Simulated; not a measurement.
In the unnamed program at the LDA level (PAW), BaTiO$_{3}$ in the tetragonal phase (P4mm; Ba on 1b, Ti on 1a, O on 2c, O on 1a) relaxes to a = 3.927 Å, c = 3.975 Å. Ba has 12 nearest neighbours from 2.75 Å (cuboctahedral). Against the elements it lies at -3.33 eV/atom, with no fitted shifts.

It is gapped at this level: 1.85 eV (indirect). The valence maximum lies at A and the conduction minimum at Γ. Electrons at the band edge weigh 0.38, 0.38, 7.1 mₑ (principal values). The hole mass is 0.78, 0.78, 21 mₑ (principal values).

The bulk modulus is 149 GPa. Perturbation theory gives ε∞ = 6.56 (xx = yy), 6.04 (zz). Born charges are Ba +2.79, Ti +6.85, O -3.29 to -3.07 e. The phonon dispersion is unstable, down to 99i cm⁻¹. Without the LO–TO term the highest mode at Γ lies at 509 cm⁻¹.

Measured, for comparison: gap (eV) 3.26 [optical gap; temperature not stated; as given in Jiangang He, Cesare Franchini, Journal of Physics Condensed Matter (2017), arXiv:1706.08159] against 1.85 (no spin–orbit coupling). The calculation is for a static lattice.

The cell was relaxed with LDA under the symmetry of its start. The run is not spin-polarised. The references are the lowest solids computed at this level, not always the standard phases (solids in place of the gases). Spin–orbit coupling is left out wherever it is not named.

Potentials: the earlier of the program's two PAW sets. The files were generated under PBE; for other functionals the program regenerates the frozen cores, and for LDA and PBEsol the local potential too.
